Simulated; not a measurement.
IrO$_{2}$ (rutile): measured values beside static-lattice DFT from the program (plane waves, PAW), each functional on its own relaxed cell.

Basis and source of the measured values:
- a, c: room temperature; as given in Zenji Hiroi, Progress in Solid State Chemistry (2015), arXiv:1503.02262
- ΔH_f: room temperature; 298 K; sources disagree; as given in arXiv:1811.08952

```
quantity        measured  PBE
--------------  --------  ---
a (Å)              4.505  ___
c (Å)              3.159  ___
ΔH_f (eV/atom)     -0.84  ___
```

Q: Some entries are withheld; supply them.

A: 
- a (Å), PBE: 4.528
- c (Å), PBE: 3.181
- ΔH_f (eV/atom), PBE: -0.77

Where the basis is not the static lattice, differences also hold thermal and zero-point effects, which the calculations leave out.

The cell was relaxed under the symmetry of its start. Named crystals with no word on spin ran without spin polarisation. Scalar-relativistic: spin–orbit coupling is off unless named, which matters more the heavier the elements.

Potentials: the earlier of the program's two PAW sets.

The program is a plane-wave DFT code.

Formation energies count from the lowest solids of the elements computed at the same level, not from gases.
